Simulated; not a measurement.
# Formaldehyde (CH₂O): one molecule under many settings, part 2 of 2

Gaussian basis; the settings change from run to run. The steps go on from the part before.

### 7 wB97X/aug-cc-pVTZ

Set apart from the defaults: density fitting with cc-pVTZ-jkfit, a point charge of -1.00 e beside it.

Contents of in.yaml:

```yaml
crystal:
  periodic: [false, false, false]
  atoms:
    - {symbol: C, position_ang: [-0.002831, -0.002224, -0.003278]}
    - {symbol: O, position_ang: [0.692010, 0.544353, 0.801308]}
    - {symbol: H, position_ang: [-0.544833, 0.559743, -0.790486]}
    - {symbol: H, position_ang: [-0.144345, -1.101872, -0.007544]}
basis:
  gaussian: {orbitals: aug-cc-pVTZ, fitting: {mean_field: cc-pVTZ-jkfit}, point_charges: [{charge: -1.00, position_ang: [3.668, 0.399, -0.723]}]}
hamiltonian: {xc: {name: wB97X}}
output: {forces: true}
```

Run with:

```
$ dft run in.yaml --threads 2 --pin off --events-out ev --progress --plain --max-ram 32768MiB --backend cpu
```

What it wrote:

```text
Functional definition: wB97X
  name "wB97X"
  cite "Chai & Head-Gordon, J. Chem. Phys. 128, 084106 (2008) doi:10.1063/1.2834918"
  cite "Becke, J. Chem. Phys. 107, 8554 (1997) doi:10.1063/1.475007"
  parameter omega = 0.3/bohr
  parameter cx = 0.157706
  parameter cx1 = 0.726479
  parameter cx2 = 1.04760
  parameter cx3 = -5.70635
  parameter cx4 = 13.2794
  parameter css1 = -4.33879
  parameter css2 = 18.2308
  parameter css3 = -31.7430
  parameter css4 = 17.2901
  parameter cos1 = 2.37031
  parameter cos2 = -11.3995
  parameter cos3 = 6.58405
  parameter cos4 = -3.78132
  # The coefficients of nought are those of the uniform gas.
  exchange = spin_sum(e_x_unif_sr(omega)*poly(b97_u_x, 1 - cx, cx1, cx2, cx3, cx4)) + cx*exact_x_sr(omega)
      + exact_x_lr(omega)
  correlation = spin_sum(e_c_pw_same_spin*poly(b97_u_same, 1, css1, css2, css3, css4))
      + integral(e_c_pw_opposite_spin*poly(b97_u_opposite, 1, cos1, cos2, cos3, cos4))
218 factors; integrals over basis functions are off by at most 7.2e-1 eV
218 factors; integrals over basis functions are off by at most 3.3e-3 eV
mean field evaluation 1: about -3113.6584 eV, gradient 3.7e1 eV
mean field evaluation 2: about -3112.1665 eV, gradient 5.0e1 eV
mean field evaluation 4: about -3116.0259 eV, gradient 1.3e0 eV
mean field evaluation 8: about -3116.0295 eV, gradient 1.2e-2 eV
mean field -3116.02954028 eV, -114.5119734847 hartree, gradient 2.5e-5 eV, S^2 0.000000; 0 other end points of the search recorded, 0 dependent functions left out
the calculation of the forces begins
reference -3116.02950472 eV, -114.5119721780 hartree; 8, 8 occupied and 130, 130 virtual orbitals, 218 factors
Total energy: -3116.02950472 eV, -114.5119721780 hartree
Atom 0 at    -0.002831    -0.002224    -0.003278 Å, force     0.352388     0.105803     0.097503 eV/Å
Atom 1 at     0.692010     0.544353     0.801308 Å, force    -0.436886    -0.071027     0.040673 eV/Å
Atom 2 at    -0.544833     0.559743    -0.790486 Å, force     0.073480    -0.022401    -0.000518 eV/Å
Atom 3 at    -0.144345    -1.101872    -0.007544 Å, force     0.058711     0.052081    -0.026621 eV/Å
Dipole moment:    -0.140025    -0.206038    -0.351852 e Å
```

Wall time 1.4 s (2 threads, shared host).

Largest force 0.444 eV/Å, dipole 2.07 D.

### 8 r2SCAN50/aug-pcseg-2

Set apart from the defaults: atoms shaken by 0.08 Å, finite nuclei.

Contents of in.yaml:

```yaml
crystal:
  periodic: [false, false, false]
  atoms:
    - {symbol: C, position_ang: [0.039627, 0.012480, 0.005126]}
    - {symbol: O, position_ang: [0.679619, 0.533949, 0.784433]}
    - {symbol: H, position_ang: [-0.469507, 0.613073, -0.842224]}
    - {symbol: H, position_ang: [-0.190325, -1.013712, -0.026065]}
basis:
  gaussian: {orbitals: aug-pcseg-2, nuclear_model: gaussian}
hamiltonian: {xc: {name: r2SCAN50}}
output: {forces: true}
```

Launched as before.

What it wrote:

```text
Functional definition: r2SCAN50
  name "r2SCAN50"
  cite "Bursch, Neugebauer, Ehlert & Grimme, J. Chem. Phys. 156, 134105 (2022) doi:10.1063/5.0086040"
  cite "Furness, Kaplan, Ning, Perdew & Sun, J. Phys. Chem. Lett. 11, 8208 (2020) doi:10.1021/acs.jpclett.0c02405"
  cite "Furness, Kaplan, Ning, Perdew & Sun, J. Phys. Chem. Lett. 11, 9248 (2020) doi:10.1021/acs.jpclett.0c03077"
  parent r2scan
  parameter a = 0.5
  parameter k0 = 0.174
  parameter k1 = 0.065
  parameter a1 = 4.9479
  exchange = (1 - a)*r2scan_x(k0 = k0, k1 = k1, a1 = a1) + a*exact_x
  correlation = r2scan_c
574 factors; their error is unknown
mean field evaluation 1: about -3111.8634 eV, gradient 3.6e1 eV
mean field evaluation 2: about -3111.2226 eV, gradient 4.1e1 eV
mean field evaluation 4: about -3114.0626 eV, gradient 1.1e0 eV
mean field evaluation 8: about -3114.0885 eV, gradient 3.2e-1 eV
mean field -3114.08861811 eV, -114.4406459104 hartree, gradient 4.7e-5 eV, S^2 0.000000; 0 other end points of the search recorded, 0 dependent functions left out
the calculation of the forces begins
reference -3114.08862696 eV, -114.4406462358 hartree; 8, 8 occupied and 130, 130 virtual orbitals, 574 factors
Total energy: -3114.08862696 eV, -114.4406462358 hartree
Atom 0 at     0.039627     0.012480     0.005126 Å, force    -3.498047     0.497280    -4.691938 eV/Å
Atom 1 at     0.679619     0.533949     0.784433 Å, force     2.992779     1.991477     3.608577 eV/Å
Atom 2 at    -0.469507     0.613073    -0.842224 Å, force     0.620321    -0.732298     0.895783 eV/Å
Atom 3 at    -0.190325    -1.013712    -0.026065 Å, force    -0.115053    -1.756459     0.187578 eV/Å
Dipole moment:    -0.259717    -0.238429    -0.304212 e Å
```

It took 1.4 s on 2 threads, shared host.

Largest force 5.873 eV/Å, dipole 2.24 D.

### 9 B3LYP/aug-cc-pVDZ

Options: charge +1, multiplicity 2, restricted open-shell orbitals, density fitting with def2-universal-jkfit.

Contents of in.yaml:

```yaml
crystal:
  periodic: [false, false, false]
  atoms:
    - {symbol: C, position_ang: [-0.002831, -0.002224, -0.003278]}
    - {symbol: O, position_ang: [0.692010, 0.544353, 0.801308]}
    - {symbol: H, position_ang: [-0.544833, 0.559743, -0.790486]}
    - {symbol: H, position_ang: [-0.144345, -1.101872, -0.007544]}
basis:
  gaussian: {orbitals: aug-cc-pVDZ, fitting: {mean_field: def2-universal-jkfit}}
total_charge: 1
magnetization: {spin_polarized: false, initial_magnetization: 1}
hamiltonian: {xc: {name: B3LYP}}
output: {forces: true}
```

Launched as before.

What it wrote:

```text
Functional definition: B3LYP
  name "B3LYP"
  cite "Stephens, Devlin, Chabalowski & Frisch, J. Phys. Chem. 98, 11623 (1994) doi:10.1021/j100096a001"
  cite "Becke, Phys. Rev. A 38, 3098 (1988) doi:10.1103/PhysRevA.38.3098"
  cite "Lee, Yang & Parr, Phys. Rev. B 37, 785 (1988) doi:10.1103/PhysRevB.37.785"
  cite "Vosko, Wilk & Nusair, Can. J. Phys. 58, 1200 (1980) doi:10.1139/p80-159"
  parameter a0 = 0.2
  parameter ax = 0.72
  parameter ac = 0.81
  exchange = (1 - a0 - ax)*slater_x + ax*b88_x + a0*exact_x
  correlation = (1 - ac)*vwn_rpa_c + ac*lyp_c
188 factors; integrals over basis functions are off by at most 2.8e-1 eV
mean field evaluation 1: about -3095.1858 eV, gradient 6.8e1 eV
mean field evaluation 2: about -3095.1877 eV, gradient 6.8e1 eV
mean field evaluation 4: about -3103.8494 eV, gradient 2.3e1 eV
mean field evaluation 8: about -3105.3251 eV, gradient 2.9e-2 eV
mean field evaluation 16: about -3105.3251 eV, gradient 1.2e-5 eV
mean field -3105.32513381 eV, -114.1185938027 hartree, gradient 1.2e-5 eV, S^2 0.750000; 1 other end points of the search recorded, 0 dependent functions left out
the calculation of the forces begins
reference -3105.32530472 eV, -114.1186000834 hartree; 8, 7 occupied and 56, 57 virtual orbitals, 188 factors
Total energy: -3105.32530472 eV, -114.1186000834 hartree
Atom 0 at    -0.002831    -0.002224    -0.003278 Å, force     0.162358     0.127676     0.188007 eV/Å
Atom 1 at     0.692010     0.544353     0.801308 Å, force    -0.082836    -0.065126    -0.095925 eV/Å
Atom 2 at    -0.544833     0.559743    -0.790486 Å, force    -0.164989     0.488348    -0.290867 eV/Å
Atom 3 at    -0.144345    -1.101872    -0.007544 Å, force     0.085467    -0.550897     0.198785 eV/Å
Dipole moment:    -0.384297    -0.302298    -0.444995 e Å
```

Run time: 0.7 s. Hardware: 2 threads, shared host.

Largest force 0.592 eV/Å.

### 10 wB97M-V/aug-pcseg-2

Options: unrestricted orbitals.

Contents of in.yaml:

```yaml
crystal:
  periodic: [false, false, false]
  atoms:
    - {symbol: C, position_ang: [-0.002831, -0.002224, -0.003278]}
    - {symbol: O, position_ang: [0.692010, 0.544353, 0.801308]}
    - {symbol: H, position_ang: [-0.544833, 0.559743, -0.790486]}
    - {symbol: H, position_ang: [-0.144345, -1.101872, -0.007544]}
basis:
  gaussian: {orbitals: aug-pcseg-2}
magnetization: {spin_polarized: true, initial_magnetization: 0}
hamiltonian: {xc: {name: wB97M-V}}
```

Launched as before.

What it wrote:

```text
Functional definition: wB97M-V
  name "wB97M-V"
  cite "Mardirossian & Head-Gordon, J. Chem. Phys. 144, 214110 (2016) doi:10.1063/1.4952647"
  cite "Becke, J. Chem. Phys. 107, 8554 (1997) doi:10.1063/1.475007"
  cite "Vydrov & Van Voorhis, J. Chem. Phys. 133, 244103 (2010) doi:10.1063/1.3521275"
  # Of w^i u^j: cxij and so on, Table III.
  parameter omega = 0.3/bohr
  parameter cx = 0.15
  parameter cx01 = 1.007
  parameter cx10 = 0.259
  parameter css00 = 0.443
  parameter css04 = -1.437
  parameter css10 = -4.535
  parameter css20 = -3.390
  parameter css43 = 4.278
  parameter cos00 = 1.000
  parameter cos10 = 1.358
  parameter cos20 = 2.924
  parameter cos21 = -8.812
  parameter cos60 = -1.390
  parameter cos61 = 9.142
  parameter b = 6.0
  parameter c = 0.01
  gx(w, u) = 1 - cx + cx01*u + cx10*w
  gss(w, u) = css00 + css04*u^4 + css10*w + css20*w^2 + css43*w^4*u^3
  gos(w, u) = cos00 + cos10*w + (cos20 + cos21*u)*w^2 + (cos60 + cos61*u)*w^6
  exchange = spin_sum(e_x_unif_sr(omega)*gx(b97_w, b97_u_x)) + cx*exact_x_sr(omega) + exact_x_lr(omega)
  correlation = spin_sum(e_c_pw_mod_same_spin*gss(b97_w, b97_u_same))
      + integral(e_c_pw_mod_opposite_spin*gos(b97_w_opposite, b97_u_opposite)) + vv10(b, c)
521 factors; their error is unknown
253 factors; integrals over basis functions are off by at most 3.0e-5 eV
mean field evaluation 1: about -3113.2965 eV, gradient 2.7e1 eV
mean field evaluation 2: about -3111.7337 eV, gradient 3.6e1 eV
mean field evaluation 4: about -3115.8654 eV, gradient 9.4e-1 eV
mean field evaluation 8: about -3115.8607 eV, gradient 2.0e-1 eV
mean field -3115.86083936 eV, -114.5057738400 hartree, gradient 5.6e-5 eV, S^2 0.000000; 0 other end points of the search recorded, 0 dependent functions left out
reference -3115.86089386 eV, -114.5057758428 hartree; 8, 8 occupied and 130, 130 virtual orbitals, 521 factors
Total energy: -3115.86089386 eV, -114.5057758428 hartree
```

It took 2.8 s on 2 threads, shared host.

⟨S²⟩ 0.000.

### 11 The runs in one table

| level | charge | multiplicity | geometry | functions | energy (eV) | time |
| --- | --- | --- | --- | --- | --- | --- |
| r2SCANh/aug-cc-pVTZ | 0 | 1 | shaken | 138 | -3111.986 | 2.8 s |
| wB97/def2-TZVPD | 1 | 2 | scaled | 95 | -3105.421 | 1.2 s |
| B2GP-PLYP/def2-TZVPD | 0 | 1 | relaxed | 95 | -3114.199 | 4 s |
| SPW92/def2-TZVP | 0 | 1 | relaxed | 74 | -3092.179 | 0.25 s |
| r2SCANh/cc-pVDZ | 0 | 1 | relaxed, point charge | 38 | -3114.036 | 0.4 s |
| wB97X/aug-cc-pVTZ | 0 | 1 | relaxed, point charge | 138 | -3116.030 | 1.4 s |
| r2SCAN50/aug-pcseg-2 | 0 | 1 | shaken | 138 | -3114.089 | 1.4 s |
| B3LYP/aug-cc-pVDZ | 1 | 2 | relaxed | 64 | -3105.325 | 0.7 s |
| wB97M-V/aug-pcseg-2 | 0 | 1 | relaxed | 138 | -3115.861 | 2.8 s |

### 12 What came out

What follows sums up all 2 parts.

```
                                         quantity                      value
                                             runs                          9
                                         quickest    SPW92/def2-TZVP, 0.25 s
                                          slowest  B2GP-PLYP/def2-TZVPD, 4 s
spread of total energies, same state and geometry                    23.7 eV
                  dipole, same state and geometry             2.20 to 2.39 D
```

What this shows: B2GP-PLYP/def2-TZVPD took 16 times as long as SPW92/def2-TZVP. The jobs differ in tasks and options as well as level. Total energies at one charge and spin differ by 24 eV between levels, so only differences within one level mean anything. At the PBE0-D4/def2-TZVP geometry and in the same state, runs without warnings or point charges leave forces up to 0.75 eV/Å (B2GP-PLYP/def2-TZVPD), against 5.9 eV/Å where the atoms were moved.
